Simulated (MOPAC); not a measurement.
Input file for MOPAC: PM7 on CH4O (SMILES CO).

```
PM7 1SCF PRECISE CHARGE=0 THREADS=1
CH4O

C      0.51629070 1     0.39583176 1     3.51331580 1
O     -0.55307262 1    -0.16388145 1     2.73953680 1
H      0.24462513 1     0.44799337 1     4.56941960 1
H      0.67528962 1     1.40290933 1     3.13551849 1
H      1.43804009 1    -0.17811540 1     3.39436043 1
H     -0.72805514 1    -1.06378596 1     3.03493647 1
```

The log:

```
*******************************************************************************
 **                                                                           **
 **                              MOPAC v23.2.5                                **
 **                                                                           **
 *******************************************************************************
 ** MOPAC's Digital Object Identifier: https://doi.org/10.5281/zenodo.6511958 **
 **                                                                           **
 ** Please cite the open-source release paper for use of this MOPAC version:  **
 ** J. E. Moussa and J. J. P. Stewart (2026)                                  **
 ** MOPAC: An open-source semiempirical molecular orbital program             **
 ** J. Open Source Softw., 11(119), 8025, https://doi.org/10.21105/joss.08025 **
 *******************************************************************************

                              PM7 CALCULATION RESULTS

 *******************************************************************************
 *  PM7        - The PM7 Hamiltonian to be used
 *
 *
 *
 *                 CHARGE ON SYSTEM = 0
 *
 *
 *
 *  PRECISE    - TIGHTER CRITERIA TO BE USED
 *  1SCF       - DO 1 SCF AND THEN STOP
 *  THREADS=1  - MULTI-THREADING NOT USED
 *  T=         - A TIME OF 172800.0 SECONDS REQUESTED
 *  DUMP=N     - RESTART FILE WRITTEN EVERY 7200.0 SECONDS REQUESTED
 *******************************************************************************
PM7 1SCF PRECISE CHARGE=0 THREADS=1
 CH4O

   ATOM   CHEMICAL          X               Y               Z
  NUMBER   SYMBOL      (ANGSTROMS)     (ANGSTROMS)     (ANGSTROMS)

     1       C          0.51629070  *   0.39583176  *   3.51331580  *
     2       O         -0.55307262  *  -0.16388145  *   2.73953680  *
     3       H          0.24462513  *   0.44799337  *   4.56941960  *
     4       H          0.67528962  *   1.40290933  *   3.13551849  *
     5       H          1.43804009  *  -0.17811540  *   3.39436043  *
     6       H         -0.72805514  *  -1.06378596  *   3.03493647  *



          CARTESIAN COORDINATES

    NO.       ATOM           X           Y           Z

     1         C          0.5163      0.3958      3.5133
     2         O         -0.5531     -0.1639      2.7395
     3         H          0.2446      0.4480      4.5694
     4         H          0.6753      1.4029      3.1355
     5         H          1.4380     -0.1781      3.3944
     6         H         -0.7281     -1.0638      3.0349

 General Reference for PM7:
 "Optimization of Parameters for Semiempirical Methods VI: More Modifications to the
 NDDO Approximations and Re-optimization of Parameters", J. J. P. Stewart, J. Mol. Mod., 1:32, 19 (2013)
 https://link.springer.com/article/10.1007/s00894-012-1667-x

           Empirical Formula: C H4 O  =     6 atoms



      MOLECULAR POINT GROUP   :   Cs


      RHF CALCULATION, NO. OF DOUBLY OCCUPIED LEVELS = 7


 -------------------------------------------------------------------------------
 PM7 1SCF PRECISE CHARGE=0 THREADS=1
 CH4O



     1SCF WAS SPECIFIED, SO BFGS WAS NOT USED
     SCF FIELD WAS ACHIEVED


                              PM7 CALCULATION
                                                       MOPAC v23.2.5 Linux




          FINAL HEAT OF FORMATION =        -48.42733 KCAL/MOL =    -202.61996 KJ/MOL


          COSMO AREA              =         66.48 SQUARE ANGSTROMS
          COSMO VOLUME            =         47.43 CUBIC ANGSTROMS

          IONIZATION POTENTIAL    =         10.769156 EV
          HOMO LUMO ENERGIES (EV) =        -10.769  2.792
          NO. OF FILLED LEVELS    =          7
          MOLECULAR WEIGHT        =         32.0420         POINT GROUP:  Cs

          MOLECULAR DIMENSIONS (Angstroms)

            Atom       Atom       Distance
            H     6    H     4     2.83973
            O     2    H     5     1.84497
            H     3    H     5     1.56017


          SCF CALCULATIONS        =          1





   ATOM   CHEMICAL          X               Y               Z
  NUMBER   SYMBOL      (ANGSTROMS)     (ANGSTROMS)     (ANGSTROMS)

     1       C          0.51629070  *   0.39583176  *   3.51331580  *
     2       O         -0.55307262  *  -0.16388145  *   2.73953680  *
     3       H          0.24462513  *   0.44799337  *   4.56941960  *
     4       H          0.67528962  *   1.40290933  *   3.13551849  *
     5       H          1.43804009  *  -0.17811540  *   3.39436043  *
     6       H         -0.72805514  *  -1.06378596  *   3.03493647  *

                             CARTESIAN COORDINATES

   1    C        0.516290700     0.395831760     3.513315800
   2    O       -0.553072620    -0.163881450     2.739536800
   3    H        0.244625130     0.447993370     4.569419600
   4    H        0.675289620     1.402909330     3.135518490
   5    H        1.438040090    -0.178115400     3.394360430
   6    H       -0.728055140    -1.063785960     3.034936470


           Empirical Formula: C H4 O  =     6 atoms



      MOLECULAR POINT GROUP   :   Cs


                  EIGENVALUES
 -29.30151 -24.23572 -17.32013 -15.10395 -14.75271 -12.45712 -10.76916   2.79217
   5.30794   5.40382   5.89605   6.30274


              NET ATOMIC CHARGES AND DIPOLE CONTRIBUTIONS

  ATOM NO.   TYPE          CHARGE      No. of ELECS.   s-Pop       p-Pop
    1          C          -0.161087        4.1611     1.07446     3.08663
    2          O          -0.519285        6.5193     1.85278     4.66651
    3          H           0.117216        0.8828     0.88278
    4          H           0.143667        0.8563     0.85633
    5          H           0.117142        0.8829     0.88286
    6          H           0.302347        0.6977     0.69765
 DIPOLE           X         Y         Z       TOTAL
 POINT-CHG.     1.336    -0.322     1.502     2.036
 HYBRID        -0.169    -0.323    -0.001     0.365
 SUM            1.167    -0.646     1.501     2.008


          ATOMIC ORBITAL ELECTRON POPULATIONS

     Atom    s        px        py        pz
    1  C   1.07446   0.94796   1.09447   1.04420
    2  O   1.85278   1.58924   1.42722   1.65005
    3  H   0.88278
    4  H   0.85633
    5  H   0.88286
    6  H   0.69765

 **********************
 *                    *
 * JOB ENDED NORMALLY *
 *                    *
 **********************




 == MOPAC DONE ==
```

The run finished.

Cost: very roughly 0.020 core-seconds.
